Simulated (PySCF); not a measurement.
# MgCl (SMILES [Mg][Cl]) at UM06-2X/STO-3G

What is the vertical ionisation energy of MgCl at UM06-2X/STO-3G? Input form: a Python script.

The results are computed with PySCF 2.14.0.

10 further runs of the same task are left out: 10 set aside as unsound or not needed.

**1. The molecule**

MgCl: 2 atoms, total charge 0, spin state doublet. SMILES: `[Mg][Cl]`. Geometry: relaxed at PBE0-D4/def2-TZVP.

Bond lengths: Mg1–Cl2 2.210 Å.

**2. The energy at UM06-2X/STO-3G**

The input, run.py:

```python
from pyscf import gto, dft

mol = gto.Mole()
mol.atom = '''
Mg     0.955300    -0.365300     0.475300
Cl    -0.925900     0.305200    -0.471200
'''
mol.spin = 1
mol.basis = 'sto-3g'
mol.verbose = 3
mol.max_memory = 1860
mol.build()

ks = dft.UKS(mol, xc='m06-2x')
ks.conv_tol = 1e-10
ks.grids.level = 5
ks.kernel()
if not ks.converged:
    ks = ks.newton().run(ks.mo_coeff, ks.mo_occ)

etot = ks.e_tot
print(f'total energy: {etot:.8f} hartree')
```

Started as:

```bash
$ OMP_NUM_THREADS=1 python run.py
```

Log:

```text
WARN: HOMO -0.0839297371963864 >= LUMO -0.0839297371963855

converged SCF energy = -652.812404064855  <S^2> = 0.75042609  2S+1 = 2.000426
total energy: -652.81240406 hartree
```

It took 2.5 s on 1 thread of Arm Neoverse V2, shared host; peak memory 0.19 GiB.

**3. The singlet cation at the same level**

The input, run.py:

```python
from pyscf import gto, dft

molecule = gto.M(
    atom=[
    ('Mg', (0.955300, -0.365300, 0.475300)),
    ('Cl', (-0.925900, 0.305200, -0.471200)),
],
    basis='sto-3g',
    spin=0,
    verbose=4,
    charge=1,
    max_memory=1860,
)

myscf = dft.RKS(molecule)
myscf.xc = 'm06-2x'
myscf.grids.level = 5
myscf.conv_tol = 1e-10
myscf.kernel()
if not myscf.converged:
    myscf = myscf.newton().run(myscf.mo_coeff, myscf.mo_occ)

e_tot = myscf.e_tot
print('E(%s) = %.9f' % ('M06-2X', e_tot))
```

Started as:

```bash
$ OMP_NUM_THREADS=1 python run.py
```

Log:

```text
PySCF version 2.14.0

[INPUT] num. atoms = 2
[INPUT] num. electrons = 28
[INPUT] charge = 1
[INPUT] spin (= nelec alpha-beta = 2S) = 0
[INPUT] symmetry False subgroup None
[INPUT] Mole.unit = angstrom
[INPUT] Symbol           X                Y                Z      unit          X                Y                Z       unit  Magmom
[INPUT]  1 Mg     0.955300000000  -0.365300000000   0.475300000000 AA    1.805255366797  -0.690316953304   0.898186827006 Bohr   0.0
[INPUT]  2 Cl    -0.925900000000   0.305200000000  -0.471200000000 AA   -1.749697418735   0.576744413217  -0.890438949895 Bohr   0.0

nuclear repulsion = 48.8458973540241
number of shells = 10
number of NR pGTOs = 54
number of NR cGTOs = 18
basis = sto-3g
ecp = {}

******** <class 'pyscf.dft.rks.RKS'> ********
method = RKS
initial guess = minao
damping factor = 0
level_shift factor = 0
DIIS = <class 'pyscf.scf.diis.CDIIS'>
diis_start_cycle = 1
diis_space = 8
diis_damp = 0
SCF conv_tol = 1e-10
SCF conv_tol_grad = None
SCF max_cycles = 50
direct_scf = True
direct_scf_tol = 1e-13
XC library pyscf.dft.libxc version 7.0.0
    S. Lehtola, C. Steigemann, M. J.T. Oliveira, and M. A.L. Marques.,  SoftwareX 7, 1–5 (2018)
XC functionals = m06-2x
    Y. Zhao and D. G. Truhlar.,  Theor. Chem. Acc. 120, 215 (2008)
    Y. Zhao and D. G. Truhlar.,  Theor. Chem. Acc. 120, 215 (2008)
radial grids:
    Treutler-Ahlrichs [JCP 102, 346 (1995); DOI:10.1063/1.469408] (M4) radial grids

becke partition: Becke, JCP 88, 2547 (1988); DOI:10.1063/1.454033
pruning grids: <function nwchem_prune>
grids dens level: 5
symmetrized grids: False
atomic radii adjust function: <function treutler_atomic_radii_adjust>
small_rho_cutoff = 0
Set gradient conv threshold to 1e-05
Initial guess from minao.
tot grids = 84696
init E= -652.319613824827
  HOMO = -0.495223148830939  LUMO = -0.0839297371963965  gap/eV = 11.19186
cycle= 1 E= -652.57973369328  delta_E= -0.26  |g|= 0.346  |ddm|= 2.09
  HOMO = -0.367036523796494  LUMO = -0.260622767749401  gap/eV = 2.89567
cycle= 2 E= -652.622281622212  delta_E= -0.0425  |g|= 0.245  |ddm|= 1.47
  HOMO = -0.463711122401321  LUMO = -0.230055473618782  gap/eV = 6.35809
cycle= 3 E= -652.648969525221  delta_E= -0.0267  |g|= 0.0178  |ddm|= 0.572
  HOMO = -0.461382549869701  LUMO = -0.226608157993904  gap/eV = 6.38854
cycle= 4 E= -652.64917595396  delta_E= -0.000206  |g|= 0.00226  |ddm|= 0.0542
  HOMO = -0.463817207226527  LUMO = -0.226283060369416  gap/eV = 6.46363
cycle= 5 E= -652.64917931564  delta_E= -3.36e-06  |g|= 0.000266  |ddm|= 0.00554
  HOMO = -0.463711558015227  LUMO = -0.226349142743269  gap/eV = 6.45896
cycle= 6 E= -652.649179393271  delta_E= -7.76e-08  |g|= 5.02e-05  |ddm|= 0.000946
  HOMO = -0.463722561569248  LUMO = -0.226356014959792  gap/eV = 6.45907
cycle= 7 E= -652.649179396887  delta_E= -3.62e-09  |g|= 6.32e-06  |ddm|= 0.000263
  HOMO = -0.463728938318052  LUMO = -0.226357674557053  gap/eV = 6.45920
cycle= 8 E= -652.649179396919  delta_E= -3.15e-11  |g|= 5.29e-07  |ddm|= 2.28e-05
  HOMO = -0.463729493932068  LUMO = -0.226357721402367  gap/eV = 6.45921
Extra cycle  E= -652.649179396919  delta_E= 1.14e-13  |g|= 1.06e-07  |ddm|= 1.21e-06
converged SCF energy = -652.649179396919
E(M06-2X) = -652.649179397
```

Wall time 1.6 s (1 thread of Arm Neoverse V2, shared host); peak memory 0.17 GiB.

**4. Summary of results**

Level: UM06-2X/STO-3G.

```
                                          quantity          value
                        doublet MgCl: total energy  -652.81240 Eh
                       doublet MgCl: dipole moment         6.03 D
  doublet MgCl: HOMO energy (highest over α and β)       -2.30 eV
   doublet MgCl: LUMO energy (lowest over α and β)        2.51 eV
                                doublet MgCl: ⟨S²⟩          0.750
                      singlet cation: total energy  -652.64918 Eh
                       singlet cation: HOMO energy      -12.62 eV
                       singlet cation: LUMO energy       -6.16 eV
                     singlet cation: HOMO–LUMO gap        6.46 eV
vertical ionisation energy (to the singlet cation)       4.442 eV
```

In words: The vertical ionisation energy comes to 4.44 eV (102 kcal/mol). Only the singlet of the ionised species was computed; a triplet could lie lower. In a minimal basis such a difference can be off by several eV, whatever the method.
